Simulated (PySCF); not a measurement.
PySCF input (TPSSh/def2-TZVPD):

```python
from pyscf import gto, scf, dft

mol = gto.M(
    atom='''
    O    -0.12772971   -0.12310551    1.32424015
    C    -0.00559836   -0.01303083    0.05921981
    C     0.07681222    1.30130937   -0.59224654
    C     0.05130217   -1.27018044   -0.69032725
    H    -0.25717763    2.12014548    0.04404421
    H     0.28337974   -2.11713039   -0.04931489
    H    -0.47151742    1.29428595   -1.53586417
    H     1.13164237    1.46417555   -0.85506132
    H     0.74230290   -1.18907807   -1.53062019
    H    -0.94637008   -1.42304853   -1.12830401
    H    -0.19551848    0.72690564    1.80132319
    ''',
    basis='def2-tzvpd',
    charge=1,
    spin=0,
    verbose=4,
)

mf = dft.RKS(mol, xc='tpssh').density_fit(auxbasis='def2-universal-jkfit')
mf.grids.level = 3
mf.conv_tol = 1e-9
mf.max_cycle = 100
mf.max_memory = 1500
mf.kernel()
if not mf.converged:
    mf = mf.newton()
    mf.kernel(mf.make_rdm1())
mf.analyze()
```

Output:

```
PySCF version 2.14.0

[INPUT] verbose = 4
[INPUT] num. atoms = 11
[INPUT] num. electrons = 32
[INPUT] charge = 1
[INPUT] spin (= nelec alpha-beta = 2S) = 0
[INPUT] symmetry False subgroup None
[INPUT] Mole.unit = angstrom
[INPUT] Symbol           X                Y                Z      unit          X                Y                Z       unit  Magmom
[INPUT]  1 O     -0.127729710000  -0.123105510000   1.324240150000 AA   -0.241374169870  -0.232635698325   2.502451206653 Bohr   0.0
[INPUT]  2 C     -0.005598360000  -0.013030830000   0.059219810000 AA   -0.010579367147  -0.024624699876   0.111909222049 Bohr   0.0
[INPUT]  3 C      0.076812220000   1.301309370000  -0.592246540000 AA    0.145154058820   2.459118312630  -1.119183758821 Bohr   0.0
[INPUT]  4 C      0.051302170000  -1.270180440000  -0.690327250000 AA    0.096947050896  -2.400293160380  -1.304529438824 Bohr   0.0
[INPUT]  5 H     -0.257177630000   2.120145480000   0.044044210000 AA   -0.485995286065   4.006494301435   0.083231494273 Bohr   0.0
[INPUT]  6 H      0.283379740000  -2.117130390000  -0.049314890000 AA    0.535510097850  -4.000796607094  -0.093191635963 Bohr   0.0
[INPUT]  7 H     -0.471517420000   1.294285950000  -1.535864170000 AA   -0.891038786762   2.445845972373  -2.902362645832 Bohr   0.0
[INPUT]  8 H      1.131642370000   1.464175550000  -0.855061320000 AA    2.138494150254   2.766890787784  -1.615831714509 Bohr   0.0
[INPUT]  9 H      0.742302900000  -1.189078070000  -1.530620190000 AA    1.402749182470  -2.247031893026  -2.892452959830 Bohr   0.0
[INPUT] 10 H     -0.946370080000  -1.423048530000  -1.128304010000 AA   -1.788380263683  -2.689171983665  -2.132185564149 Bohr   0.0
[INPUT] 11 H     -0.195518480000   0.726905640000   1.801323190000 AA   -0.369476379491   1.373652578002   3.404007490928 Bohr   0.0

nuclear repulsion = 128.927415564793
number of shells = 88
number of NR pGTOs = 288
number of NR cGTOs = 214
basis = def2-tzvpd
ecp = {}

******** <class 'pyscf.df.df_jk.DFRKS'> ********
method = DFRKS
initial guess = minao
damping factor = 0
level_shift factor = 0
DIIS = <class 'pyscf.scf.diis.CDIIS'>
diis_start_cycle = 1
diis_space = 8
diis_damp = 0
SCF conv_tol = 1e-09
SCF conv_tol_grad = None
SCF max_cycles = 100
direct_scf = False
XC library pyscf.dft.libxc version 7.1.2
    S. Lehtola, C. Steigemann, M. J. T. Oliveira, and M. A. L. Marques,  SoftwareX 7, 1–5 (2018)
XC functionals = tpssh
    V. N. Staroverov, G. E. Scuseria, J. Tao, and J. P. Perdew,  J. Chem. Phys. 119, 12129 (2003)
radial grids:
    Treutler-Ahlrichs [JCP 102, 346 (1995); DOI:10.1063/1.469408] (M4) radial grids

becke partition: Becke, JCP 88, 2547 (1988); DOI:10.1063/1.454033
pruning grids: <function nwchem_prune>
grids dens level: 3
symmetrized grids: False
atomic radii adjust function: <function treutler_atomic_radii_adjust>
small_rho_cutoff = 0
Set gradient conv threshold to 3.16228e-05
Initial guess from minao.
tot grids = 125096
******** <class 'pyscf.df.df.DF'> ********
auxbasis = def2-universal-jkfit
[...]
cycle= 10 E= -193.567144231519  delta_E= -3.52e-10  |g|= 8.39e-06  |ddm|= 4.16e-05
  HOMO = -0.576688182188236  LUMO = -0.309867103602777  gap/eV = 7.26057
Extra cycle  E= -193.567144231501  delta_E= 1.76e-11  |g|= 1.31e-05  |ddm|= 2.13e-05
converged SCF energy = -193.567144231501
**** SCF Summaries ****
Total Energy =                        -193.567144231501430
Nuclear Repulsion Energy =             128.927415564793279
One-electron Energy =                 -508.577549144897375
Two-electron Energy =                  186.082989348602666
Two-electron Coulomb Energy =          213.325537947168186
DFT Exchange-Correlation Energy =      -27.242548598565527
HOMO-LUMO gap [eV] =                     7.260571367661678
**** MO energy ****
MO #1   energy= -19.3743597949424  occ= 2
MO #2   energy= -10.480629867552   occ= 2
MO #3   energy= -10.3412674565356  occ= 2
MO #4   energy= -10.3295988218082  occ= 2
MO #5   energy= -1.34342788639979  occ= 2
MO #6   energy= -1.01206439105678  occ= 2
MO #7   energy= -0.930594836736965 occ= 2
MO #8   energy= -0.85283845028319  occ= 2
MO #9   energy= -0.727788245889762 occ= 2
MO #10  energy= -0.692767346010936 occ= 2
MO #11  energy= -0.690115948029911 occ= 2
MO #12  energy= -0.613952046987433 occ= 2
MO #13  energy= -0.603571241423457 occ= 2
MO #14  energy= -0.595172118689718 occ= 2
MO #15  energy= -0.591501211825351 occ= 2
MO #16  energy= -0.576688182188236 occ= 2
MO #17  energy= -0.309867103602777 occ= 0
MO #18  energy= -0.186581373847048 occ= 0
MO #19  energy= -0.140583159728369 occ= 0
MO #20  energy= -0.112128072167798 occ= 0
MO #21  energy= -0.103868314271532 occ= 0
MO #22  energy= -0.0993397756364367 occ= 0
MO #23  energy= -0.0910739682589774 occ= 0
MO #24  energy= -0.0854239340983424 occ= 0
MO #25  energy= -0.0739347848752272 occ= 0
MO #26  energy= -0.0717447897914008 occ= 0
MO #27  energy= -0.0412263735672712 occ= 0
MO #28  energy= -0.0395893040597575 occ= 0
MO #29  energy= -0.0322593185799298 occ= 0
MO #30  energy= -0.0206158084380632 occ= 0
MO #31  energy= -0.00157620963367334 occ= 0
MO #32  energy= 0.00777523116317999 occ= 0
MO #33  energy= 0.0126787821789283 occ= 0
MO #34  energy= 0.0257163667079001 occ= 0
MO #35  energy= 0.0354916936238222 occ= 0
MO #36  energy= 0.0471731850973016 occ= 0
MO #37  energy= 0.0559149600929691 occ= 0
MO #38  energy= 0.0785871304397074 occ= 0
MO #39  energy= 0.0882385254196096 occ= 0
MO #40  energy= 0.0926763968094561 occ= 0
MO #41  energy= 0.098382224566723  occ= 0
MO #42  energy= 0.101200839983828  occ= 0
MO #43  energy= 0.106400692120326  occ= 0
MO #44  energy= 0.116857575972714  occ= 0
MO #45  energy= 0.123904715399758  occ= 0
MO #46  energy= 0.12699195538383   occ= 0
MO #47  energy= 0.129925374452975  occ= 0
MO #48  energy= 0.138370597470989  occ= 0
MO #49  energy= 0.148362467256388  occ= 0
MO #50  energy= 0.151435689974479  occ= 0
MO #51  energy= 0.163488160807052  occ= 0
MO #52  energy= 0.168001774355262  occ= 0
MO #53  energy= 0.175190116800522  occ= 0
MO #54  energy= 0.18208651215429   occ= 0
MO #55  energy= 0.196427859583039  occ= 0
MO #56  energy= 0.206018434892265  occ= 0
MO #57  energy= 0.215733679090817  occ= 0
MO #58  energy= 0.225621540297135  occ= 0
MO #59  energy= 0.240235648472355  occ= 0
MO #60  energy= 0.247667766188822  occ= 0
MO #61  energy= 0.250736101312759  occ= 0
MO #62  energy= 0.253585089923354  occ= 0
MO #63  energy= 0.265789228296219  occ= 0
MO #64  energy= 0.274757411000554  occ= 0
MO #65  energy= 0.283217609329284  occ= 0
MO #66  energy= 0.293715674555585  occ= 0
MO #67  energy= 0.304478250501743  occ= 0
MO #68  energy= 0.312150885475892  occ= 0
MO #69  energy= 0.332460423673595  occ= 0
MO #70  energy= 0.347110903147273  occ= 0
MO #71  energy= 0.353712576786573  occ= 0
MO #72  energy= 0.360625901076177  occ= 0
MO #73  energy= 0.382620236852148  occ= 0
MO #74  energy= 0.38465692675437   occ= 0
MO #75  energy= 0.388130314972747  occ= 0
MO #76  energy= 0.412972799361086  occ= 0
MO #77  energy= 0.426088450336043  occ= 0
MO #78  energy= 0.451260856125991  occ= 0
MO #79  energy= 0.454471820617514  occ= 0
MO #80  energy= 0.466062546423341  occ= 0
MO #81  energy= 0.488989719109722  occ= 0
MO #82  energy= 0.50258249385599   occ= 0
MO #83  energy= 0.511365181355408  occ= 0
MO #84  energy= 0.517537280271537  occ= 0
MO #85  energy= 0.523201499848482  occ= 0
MO #86  energy= 0.527022391821034  occ= 0
MO #87  energy= 0.533624810014741  occ= 0
MO #88  energy= 0.549290009897557  occ= 0
MO #89  energy= 0.560580444698322  occ= 0
MO #90  energy= 0.573528578756662  occ= 0
MO #91  energy= 0.595094099728243  occ= 0
MO #92  energy= 0.619402559763835  occ= 0
MO #93  energy= 0.63433419534009   occ= 0
MO #94  energy= 0.655319873639481  occ= 0
MO #95  energy= 0.679491471239217  occ= 0
MO #96  energy= 0.718348908265358  occ= 0
MO #97  energy= 0.71990687663247   occ= 0
MO #98  energy= 0.746201289130454  occ= 0
MO #99  energy= 0.769007734415514  occ= 0
MO #100 energy= 0.845051741862653  occ= 0
MO #101 energy= 0.854359729475278  occ= 0
MO #102 energy= 0.884934893411877  occ= 0
MO #103 energy= 0.908532658878009  occ= 0
MO #104 energy= 0.96123643880161   occ= 0
MO #105 energy= 0.988723751710683  occ= 0
MO #106 energy= 1.00160764762884   occ= 0
MO #107 energy= 1.02055525506231   occ= 0
```
